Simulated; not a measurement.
With the unnamed program at the LDA level (PAW), W in the bcc (W type) structure (Im-3m) relaxes to a = 3.136 Å.

Electronic character: metallic (no gap).

The bulk modulus is 335 GPa. The relaxed-ion elastic constants in GPa are C11 = 567, C12 = 219, C44 = 150. The elastic constants imply a Debye temperature near 378 K.

Measured, for comparison: a (Å) 3.160 [static lattice; 0 K; as given in Daniel Mejia-Rodriguez, S. B. Trickey, Physical review. B. (2018), arXiv:1807.09216] against 3.136; B₀ (GPa) 312 [static lattice; 0 K; as given in Vázquez-Parga, Fernández-Martínez, Viñes, J. Chem. Theory Comput. (2023), doi:10.1021/acs.jctc.3c00612] against 335; C11 (GPa) 533 [0 K or low temperature; 0 K; as given in Rui Wang, Xiaoxiao Ma, Linfeng Zhang et al., Physical Review Materials (2022), arXiv:2209.12322] against 567. The calculation is for a static lattice.

The LDA relaxation kept the symmetry of its start. The run is not spin-polarised. As this level gives no gap, shear constants depend on the k-mesh and smearing (Fermi–Dirac, 0.1 eV here). Scalar-relativistic: spin–orbit coupling is off unless named, which matters more the heavier the elements.

Potentials: the earlier of the program's two PAW sets. The files were generated under PBE; for other functionals the program regenerates the frozen cores, and for LDA and PBEsol the local potential too.
